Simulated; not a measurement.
Tetragonal perovskite BaTiO₃ (room-temperature form, which distorts further on cooling), treated with PBEsol (plane waves, PAW).

Numerical settings: plane-wave cutoff 560 eV, 6×6×6 k mesh, perturbation theory, no spin polarisation, scalar-relativistic PAW data made under PBE.

Cell (relaxed at this level):

```
BaTiO3
1.0
    3.95545     0.00000     0.00000
    0.00000     3.95545     0.00000
    0.00000     0.00000     4.04447
Ba Ti O
1 1 3
Cartesian
  0.00000   0.00000   0.01356
  1.97773   1.97773   2.09747
  1.97773   1.97773   3.93743
  0.00000   1.97773   1.95856
  1.97773   0.00000   1.95856
```

Question: Estimate the electronic dielectric constant ε∞ (mean over three axes) that the calculation returns.

Answer: 
- electronic dielectric constant ε∞ (mean over three axes): 6.20

Measured, for comparison: high-frequency dielectric constant 5.15 (room temperature, copied from a table, unchecked, long-wavelength limit of the electronic terms of a dispersion formula fitted to measured refractive indices over 0.4-0.7 um; lattice terms left out, mean of the two values across and the one along c; as tabulated in Wemple et al. (1968), doi:10.1016/0022-3697(68)90164-9). Computed (rounded) less measured: high-frequency dielectric constant not scored (unchecked).

Note: the relaxation could not lower the start's symmetry, so the cell can be a saddle point above a distorted one; the run finds an imaginary mode (116i cm⁻¹), so the cell is a saddle point at this level.

Spin–orbit coupling is not included.

The result took around 6 core-minutes (rough).

The program is a first-principles code.
